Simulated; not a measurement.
# SiPH (singlet): one geometry, many settings at a displaced geometry (v1), part 2 of 2

Gaussian basis; the settings change from run to run. Earlier steps stand in the parts before.

**8. CCSD on RHF/cc-pVTZ**

in.yaml

```yaml
crystal:
  periodic: [false, false, false]
  atoms:
    - {symbol: Si, position_ang: [-0.015433, -0.009008, 0.175440]}
    - {symbol: P, position_ang: [-0.016266, -0.025151, -1.780113]}
    - {symbol: H, position_ang: [0.031698, 0.034159, 1.604673]}
basis:
  gaussian: {orbitals: cc-pVTZ}
magnetization: {spin_polarized: false}
correlation: {method: ccsd, electrons: valence}
```

On the command line:

```console
$ dft run in.yaml --threads 1 --pin off --events-out ev --progress --plain --max-ram 2393MiB
```

What it wrote:

```text
Functional definition: HF
  name "HF"
  cite "Fock, Z. Phys. 61, 126 (1930) doi:10.1007/BF01340294"
  parent pbe
  exchange = exact_x
  correlation = 0
479 factors; integrals over basis functions are off by at most 1.3e-3 eV
mean field evaluation 1: about -17147.1141 eV, gradient 1.6e1 eV
mean field evaluation 2: about -17147.1215 eV, gradient 1.6e1 eV
mean field evaluation 4: about -17148.3465 eV, gradient 2.1e0 eV
mean field evaluation 8: about -17148.3807 eV, gradient 7.6e-4 eV
mean field evaluation 16: about -17148.3776 eV, gradient 5.4e-1 eV
mean field -17148.38071213 eV, -630.1913675807 hartree, gradient 6.5e-6 eV, S^2 0.000000; 0 other end points of the search recorded, 0 dependent functions left out; unrestricted orbitals would lower it
10 core orbitals not correlated: weight in the atoms' cores, before any rotation towards them, 1.000 or more for the frozen orbitals, at most 0.000 for the correlated occupied ones
reference -17148.38071213 eV, -630.1913675807 hartree; 5, 5 occupied and 67, 67 virtual orbitals, 479 factors
second order -7.07708914 eV of doubles, -0.00000000 eV of singles
cycle   1  -7.23217002 eV  change   -1.6e-1 eV  update   1.0e-1
cycle   2  -7.51932291 eV  change   -2.9e-1 eV  update   3.7e-2
cycle   3  -7.61382750 eV  change   -9.5e-2 eV  update   2.1e-2
cycle   4  -7.61218946 eV  change    1.6e-3 eV  update   5.5e-3
cycle   5  -7.61366595 eV  change   -1.5e-3 eV  update   2.4e-3
cycle   6  -7.61386851 eV  change   -2.0e-4 eV  update   5.9e-4
cycle   7  -7.61400225 eV  change   -1.3e-4 eV  update   1.6e-4
cycle   8  -7.61411487 eV  change   -1.1e-4 eV  update   5.0e-5
cycle   9  -7.61411496 eV  change   -8.7e-8 eV  update   1.8e-5
cycle  10  -7.61410976 eV  change    5.2e-6 eV  update   7.4e-6
Total energy: -17155.99482189 eV, -630.4711809535 hartree
```

Run time: 1.4 s. Hardware: 1 thread of Arm Neoverse V1, shared host.

From the report: correlation -7.6141 eV; T1 0.023; largest double amplitude 0.11.

**9. BCCD(T)/cc-pVTZ-DK**

Edit in.yaml of step 8 so:

```diff
@@ -7,4 +7,6 @@
 basis:
-  gaussian: {orbitals: cc-pVTZ}
+  gaussian: {orbitals: cc-pVTZ-DK}
 magnetization: {spin_polarized: false}
-correlation: {method: ccsd, electrons: valence}
+hamiltonian: {xc: {name: PBE0}}
+correlation: {method: bccd_t, electrons: valence}
+output: {forces: true}
```

Same command.

What it wrote:

```text
Functional definition: PBE0
  name "PBE0"
  cite "Adamo & Barone, J. Chem. Phys. 110, 6158 (1999) doi:10.1063/1.478522"
  cite "Perdew, Burke & Ernzerhof, Phys. Rev. Lett. 77, 3865 (1996) doi:10.1103/PhysRevLett.77.3865"
  parent pbe
  parameter a = 0.25
  parameter kappa = 0.804
  parameter beta = 0.06672455060314922
  exchange = (1 - a)*pbe_x(kappa = kappa, mu = beta*pi^2/3) + a*exact_x
  correlation = pbe_c(beta = beta)
479 factors; integrals over basis functions are off by at most 1.3e-3 eV
mean field evaluation 1: about -17211.4821 eV, gradient 2.1e1 eV
mean field evaluation 2: about -17211.4823 eV, gradient 2.1e1 eV
mean field evaluation 4: about -17212.7283 eV, gradient 9.0e0 eV
mean field evaluation 8: about -17213.0590 eV, gradient 4.5e-1 eV
mean field evaluation 16: about -17213.0599 eV, gradient 8.7e-6 eV
mean field -17213.05989120 eV, -632.5682835704 hartree, gradient 8.7e-6 eV, S^2 0.000000; 0 other end points of the search recorded, 0 dependent functions left out
10 core orbitals not correlated: weight in the atoms' cores, before any rotation towards them, 1.000 or more for the frozen orbitals, at most 0.000 for the correlated occupied ones
reference -17186.58722269 eV, -631.5954309467 hartree; 5, 5 occupied and 67, 67 virtual orbitals, 479 factors
second order -7.47705227 eV of doubles, -0.18692260 eV of singles
cycle   1  -7.42325149 eV  change    2.3e-1 eV  update   1.2e-1
cycle   2  -7.70425696 eV  change   -2.8e-1 eV  update   5.7e-2
cycle   3  -7.80671745 eV  change   -1.0e-1 eV  update   2.2e-2
cycle   4  -7.83062352 eV  change   -2.4e-2 eV  update   8.6e-3
cycle   5  -7.83259888 eV  change   -2.0e-3 eV  update   2.9e-3
cycle   6  -7.83296169 eV  change   -3.6e-4 eV  update   9.3e-4
cycle   7  -7.83306031 eV  change   -9.9e-5 eV  update   3.2e-4
cycle   8  -7.83315844 eV  change   -9.8e-5 eV  update   8.2e-5
cycle   9  -7.83319974 eV  change   -4.1e-5 eV  update   3.8e-5
cycle  10  -7.83318346 eV  change    1.6e-5 eV  update   1.7e-5
cycle  11  -7.83318299 eV  change    4.7e-7 eV  update   6.4e-6
cycle  12  -7.83318444 eV  change   -1.5e-6 eV  update   1.7e-6
perturbative correction -0.58001658 eV, -0.0213152163 hartree
the calculation of the forces begins
Total energy: -17195.00042372 eV, -631.9046103817 hartree
Relativity: scalar
Atom 0 at    -0.015433    -0.009008     0.175440 Å, force    -0.011396    -0.010351    -0.334801 eV/Å
Atom 1 at    -0.016266    -0.025151    -1.780113 Å, force    -0.009641    -0.012005    -0.690906 eV/Å
Atom 2 at     0.031698     0.034159     1.604673 Å, force     0.021036     0.022357     1.025706 eV/Å
Dipole moment:     0.005579     0.007385     0.454759 e Å
```

Run time: 9.5 s. Hardware: 1 thread of Arm Neoverse V1, shared host; peak memory 0.3 GiB.

From the report: correlation -8.4132 eV; largest double amplitude 0.11.

**10. CASSCF(8,5)/cc-pVDZ**

in.yaml

```yaml
crystal:
  periodic: [false, false, false]
  atoms:
    - {symbol: Si, position_ang: [-0.015433, -0.009008, 0.175440]}
    - {symbol: P, position_ang: [-0.016266, -0.025151, -1.780113]}
    - {symbol: H, position_ang: [0.031698, 0.034159, 1.604673]}
basis:
  gaussian: {orbitals: cc-pVDZ}
correlation: {active_space: {window: {electrons: 8, orbitals: 5}}}
```

The command is unchanged.

What it wrote:

```text
Functional definition: HF
  name "HF"
  cite "Fock, Z. Phys. 61, 126 (1930) doi:10.1007/BF01340294"
  parent pbe
  exchange = exact_x
  correlation = 0
421 factors; integrals over basis functions are off by at most 9.1e-4 eV
mean field evaluation 1: about -17146.5187 eV, gradient 1.6e1 eV
mean field evaluation 2: about -17146.5239 eV, gradient 1.6e1 eV
mean field evaluation 4: about -17147.7366 eV, gradient 1.8e0 eV
mean field evaluation 8: about -17147.7669 eV, gradient 5.6e-4 eV
mean field -17147.76693163 eV, -630.1688115635 hartree, gradient 9.9e-7 eV, S^2 0.000000; 0 other end points of the search recorded, 0 dependent functions left out
reference -17147.76693163 eV, -630.1688115635 hartree; 15, 15 occupied and 26, 26 virtual orbitals, 421 factors
state -17148.35016395 eV, -630.1902449559 hartree
Total energy: -17148.35016395 eV, -630.1902449559 hartree
```

It took 0.91 s on 1 thread of Arm Neoverse V1, shared host.

From the report: 25 determinants; active occupations 2.00, 2.00, 2.00, 1.91, 0.09.

**11. All runs side by side**

 † marks a result that the program doubts.

```
                                                  level         correlated  functions  energy (eV)    time
         MRCISD+Q(2,4)/cc-pVDZ (mean of several states)  outside noble gas         41  -17152.3402   3.4 s
                      BCCD/def2-SVPD (on PBE0 orbitals)                all         56  -17149.4253   2.4 s
BCCD/STO-3G (beside a point charge, on PBE0 orbitals) †  outside noble gas         19  -16955.1065  0.54 s
                    CCSD(T)/cc-pVTZ (on B3LYP orbitals)            valence         82  -17156.3935   7.5 s
                   CCSDT(Q)/B/6-31G (on B3LYP orbitals)  outside noble gas         28  -17149.2167     7 s
                                NEVPT4(SD)(2,9)/6-31G †            valence         28  -17149.0392     8 s
                                    CCSD on RHF/cc-pVTZ            valence         82  -17155.9948   1.4 s
                  BCCD(T)/cc-pVTZ-DK (on PBE0 orbitals)            valence         82  -17195.0004   9.5 s
                                    CASSCF(8,5)/cc-pVDZ                            41  -17148.3502  0.91 s
```

**12. Results**

This closing draws on all 2 parts.

| quantity | value |
| --- | --- |
| runs | 9 |
| quickest | BCCD/STO-3G (beside a point charge, on PBE0 orbitals) †, 0.54 s |
| slowest | BCCD(T)/cc-pVTZ-DK (on PBE0 orbitals), 9.5 s |

In words: Total energies in different bases, with other cores or another treatment of relativity can't be set against each other. BCCD(T)/cc-pVTZ-DK (on PBE0 orbitals) took 18 times as long as BCCD/STO-3G (beside a point charge, on PBE0 orbitals) †; the jobs differ in more than the method.
